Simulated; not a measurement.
# AlBH (quartet): one geometry, many settings at distance Al2–H3 = 2.560 Å

What do other methods and options give for AlBH (quartet) at this geometry, and how long do they take?

The runs use an electronic-structure code, Gaussian basis; the settings change from run to run.

21 further runs of the same task are left out: 2 for a mislabelled method, 16 that didn't finish, 3 set aside as unsound or not needed.

## (1) The system

The geometry derives from a PBE0/def2-TZVP stationary point (not a proven minimum). One bond is set to the value named and the two fragments are kept rigid.

3 atoms, charge 0, spin multiplicity 4.

Atoms are counted from 1 here; the program's logs count them from 0.

Bond lengths: B1–Al2 1.937 Å.

## (2) NEVPT4(SD)(7,6)/6-31G

File in.yaml:

```yaml
crystal:
  periodic: [false, false, false]
  atoms:
    - {symbol: B, position_ang: [0.000000, 0.000000, -2.144667]}
    - {symbol: Al, position_ang: [0.000000, 0.000000, -0.207667]}
    - {symbol: H, position_ang: [0.000000, 0.000000, 2.352333]}
basis:
  gaussian: {orbitals: 6-31G}
magnetization: {spin_polarized: false, initial_magnetization: 3}
correlation: {method: fic_nevpt4_sd, electrons: outside_noble_gas, active_space: {window: {electrons: 7, orbitals: 6}, states: [{multiplicity: 4, weights: [1, 0.5, 1]}, {multiplicity: 6, weights: [1]}]}}
```

Launch:

```sh
$ dft run in.yaml --threads 1 --pin off --events-out ev --progress --plain --max-ram 2393MiB
```

Output:

```text
Functional definition: HF
  name "HF"
  cite "Fock, Z. Phys. 61, 126 (1930) doi:10.1007/BF01340294"
  parent pbe
  exchange = exact_x
  correlation = 0
497 factors; integrals over basis functions are off by at most 1.1e-7 eV
mean field evaluation 1: about -7261.2922 eV, gradient 5.7e0 eV
mean field evaluation 2: about -7261.2956 eV, gradient 5.7e0 eV
mean field evaluation 4: about -7261.8189 eV, gradient 1.7e0 eV
mean field evaluation 8: about -7261.9527 eV, gradient 5.2e-1 eV
mean field evaluation 16: about -7262.0944 eV, gradient 5.9e-2 eV
mean field evaluation 32: about -7262.2050 eV, gradient 3.6e-3 eV
mean field evaluation 64: about -7262.6185 eV, gradient 5.6e-2 eV
mean field evaluation 96: about -7262.0943 eV, gradient 2.3e-1 eV
mean field evaluation 128: about -7262.2044 eV, gradient 7.9e-2 eV
mean field evaluation 160: about -7262.1982 eV, gradient 8.4e-2 eV
mean field -7262.61854300 eV, -266.8963086756 hartree, gradient 4.1e-6 eV, S^2 3.750000; 14 other end points of the search recorded, 0 dependent functions left out
reference -7262.61854300 eV, -266.8963086756 hartree; 11, 8 occupied and 13, 16 virtual orbitals, 497 factors
state -7263.58586227 eV, -266.9318570032 hartree
state -7262.19547157 eV, -266.8807610874 hartree
state -7262.19547157 eV, -266.8807610874 hartree
state -7263.58586227 eV, -266.9318570032 hartree; corrected -7265.65301836 eV, -267.0078235883 hartree
state -7262.19547157 eV, -266.8807610874 hartree; corrected -7264.24298570 eV, -266.9560058436 hartree
state -7262.19547157 eV, -266.8807610874 hartree; corrected -7264.24298570 eV, -266.9560058436 hartree
state -7261.77237776 eV, -266.8652126765 hartree
state -7261.77237776 eV, -266.8652126765 hartree; corrected -7263.80442316 eV, -266.9398889675 hartree
an earlier search ended where averaged states of different weights were degenerate, so these states were given the mean of their weights and the orbitals were optimised with it
Total energy: -7264.52054859 eV, -266.9662060918 hartree
```

Wall time 1.5 s (1 thread of Arm Neoverse V1, shared host).

From the report: 32 determinants; active occupations (of the averaged states) 1.99, 1.60, 1.02, 0.80, 0.79, 0.79.

## (3) BCCD on ROHF/cc-pVDZ

File in.yaml:

```yaml
crystal:
  periodic: [false, false, false]
  atoms:
    - {symbol: B, position_ang: [0.000000, 0.000000, -2.144667]}
    - {symbol: Al, position_ang: [0.000000, 0.000000, -0.207667]}
    - {symbol: H, position_ang: [0.000000, 0.000000, 2.352333]}
basis:
  gaussian: {orbitals: cc-pVDZ}
magnetization: {spin_polarized: false, initial_magnetization: 3}
correlation: {method: bccd, electrons: valence}
scf: {lower_state_search: off}
```

The command is unchanged.

Output:

```text
Functional definition: HF
  name "HF"
  cite "Fock, Z. Phys. 61, 126 (1930) doi:10.1007/BF01340294"
  parent pbe
  exchange = exact_x
  correlation = 0
these checks for a lower state are left out or cut short: stability, starts, cluster_reference, orbital_swaps, neighbouring_geometries, increment
357 factors; integrals over basis functions are off by at most 9.6e-4 eV
mean field evaluation 1: about -7262.4608 eV, gradient 5.4e0 eV
mean field evaluation 2: about -7262.4943 eV, gradient 5.5e0 eV
mean field evaluation 4: about -7262.9582 eV, gradient 1.0e0 eV
mean field evaluation 8: about -7262.9957 eV, gradient 3.3e-1 eV
mean field evaluation 16: about -7263.0454 eV, gradient 2.2e0 eV
mean field -7263.16300983 eV, -266.9163174625 hartree, gradient 3.7e-6 eV, S^2 3.750000; 0 other end points of the search recorded, 0 dependent functions left out
6 core orbitals not correlated: weight in the atoms' cores, before any rotation towards them, 1.000 or more for the frozen orbitals, at most 0.000 for the correlated occupied ones
reference -7263.16300983 eV, -266.9163174625 hartree; 5, 2 occupied and 26, 29 virtual orbitals, 357 factors
second order -2.89429424 eV of doubles, -0.14978415 eV of singles
cycle   1  -3.71718672 eV  change   -6.7e-1 eV  update   1.2e-1
cycle   2  -4.03523524 eV  change   -3.2e-1 eV  update   7.2e-2
cycle   3  -4.16525620 eV  change   -1.3e-1 eV  update   5.6e-2
cycle   4  -4.21942768 eV  change   -5.4e-2 eV  update   4.3e-2
cycle   5  -4.30298241 eV  change   -8.4e-2 eV  update   3.4e-2
cycle   6  -4.30898431 eV  change   -6.0e-3 eV  update   2.6e-2
cycle   7  -4.41877296 eV  change   -1.1e-1 eV  update   2.0e-2
cycle   8  -4.36022204 eV  change    5.9e-2 eV  update   1.9e-2
cycle   9  -4.36577416 eV  change   -5.6e-3 eV  update   9.9e-3
cycle  10  -4.37603197 eV  change   -1.0e-2 eV  update   8.0e-3
cycle  11  -4.32387008 eV  change    5.2e-2 eV  update   7.0e-3
cycle  12  -4.32491517 eV  change   -1.0e-3 eV  update   2.1e-3
cycle  13  -4.32984995 eV  change   -4.9e-3 eV  update   1.2e-3
cycle  14  -4.32694915 eV  change    2.9e-3 eV  update   9.6e-4
cycle  15  -4.32707070 eV  change   -1.2e-4 eV  update   4.5e-4
cycle  16  -4.32732071 eV  change   -2.5e-4 eV  update   2.9e-4
cycle  17  -4.32720177 eV  change    1.2e-4 eV  update   1.7e-4
cycle  18  -4.32738208 eV  change   -1.8e-4 eV  update   9.0e-5
cycle  19  -4.32746373 eV  change   -8.2e-5 eV  update   4.8e-5
cycle  20  -4.32747381 eV  change   -1.0e-5 eV  update   2.9e-5
cycle  21  -4.32744781 eV  change    2.6e-5 eV  update   1.7e-5
cycle  22  -4.32743561 eV  change    1.2e-5 eV  update   9.3e-6
cycle  23  -4.32743090 eV  change    4.7e-6 eV  update   4.7e-6
Total energy: -7267.49044073 eV, -267.0753476150 hartree
Checks for a lower state left out: stability, starts, cluster_reference, orbital_swaps, neighbouring_geometries, increment
```

Run time: 0.66 s. Hardware: 1 thread of Arm Neoverse V1, shared host.

From the report: correlation -4.3274 eV; largest double amplitude 0.18.

## (4) NEVPT2(13,8)/6-31G

Changes to in.yaml since step 3:

```diff
@@ -7,5 +7,4 @@
 basis:
-  gaussian: {orbitals: cc-pVDZ}
+  gaussian: {orbitals: 6-31G}
 magnetization: {spin_polarized: false, initial_magnetization: 3}
-correlation: {method: bccd, electrons: valence}
-scf: {lower_state_search: off}
+correlation: {method: sc_nevpt2, electrons: all, active_space: {window: {electrons: 13, orbitals: 8}, states: [{multiplicity: 4, weights: [1, 0.5, 1, 0.5]}]}}
```

Launched as before.

Output:

```text
Functional definition: HF
  name "HF"
  cite "Fock, Z. Phys. 61, 126 (1930) doi:10.1007/BF01340294"
  parent pbe
  exchange = exact_x
  correlation = 0
497 factors; integrals over basis functions are off by at most 1.1e-7 eV
mean field evaluation 1: about -7261.2922 eV, gradient 5.7e0 eV
mean field evaluation 2: about -7261.2956 eV, gradient 5.7e0 eV
mean field evaluation 4: about -7261.8189 eV, gradient 1.7e0 eV
mean field evaluation 8: about -7261.9527 eV, gradient 5.2e-1 eV
mean field evaluation 16: about -7262.0944 eV, gradient 5.9e-2 eV
mean field evaluation 32: about -7262.2050 eV, gradient 3.6e-3 eV
mean field evaluation 64: about -7262.6185 eV, gradient 5.6e-2 eV
mean field evaluation 96: about -7262.0943 eV, gradient 2.3e-1 eV
mean field evaluation 128: about -7262.2044 eV, gradient 7.9e-2 eV
mean field evaluation 160: about -7262.1982 eV, gradient 8.4e-2 eV
mean field -7262.61854300 eV, -266.8963086756 hartree, gradient 4.1e-6 eV, S^2 3.750000; 14 other end points of the search recorded, 0 dependent functions left out
reference -7262.61854300 eV, -266.8963086756 hartree; 11, 8 occupied and 13, 16 virtual orbitals, 497 factors
state -7261.79827375 eV, -266.8661643367 hartree
state -7259.01390693 eV, -266.7638407434 hartree
state -7259.01390693 eV, -266.7638407434 hartree
state -7257.63246116 eV, -266.7130735476 hartree
state -7261.79827375 eV, -266.8661643367 hartree; corrected -7263.71226847 eV, -266.9365023454 hartree
state -7259.01390693 eV, -266.7638407434 hartree; corrected -7261.20885502 eV, -266.8445035978 hartree
state -7259.01390693 eV, -266.7638407434 hartree; corrected -7261.20885502 eV, -266.8445035978 hartree
state -7257.63246116 eV, -266.7130735476 hartree; corrected -7260.54553175 eV, -266.8201269173 hartree
an earlier search ended where averaged states of different weights were degenerate, so these states were given the mean of their weights and the orbitals were optimised with it
WARN: 3 active orbitals are nearly empty or full. The corrections depend on them more than the energy does, and are more stable in an active space without them
Total energy: -7261.93277229 eV, -266.8711070669 hartree
```

Run time: 1.7 s. Hardware: 1 thread of Arm Neoverse V1, shared host.

From the report: 16 determinants; active occupations (of the averaged states) 2.00, 2.00, 2.00, 2.00, 1.34, 1.25, 1.25, 1.17. The report marks this result as in doubt.

(Part 1 of 2 ends here.)
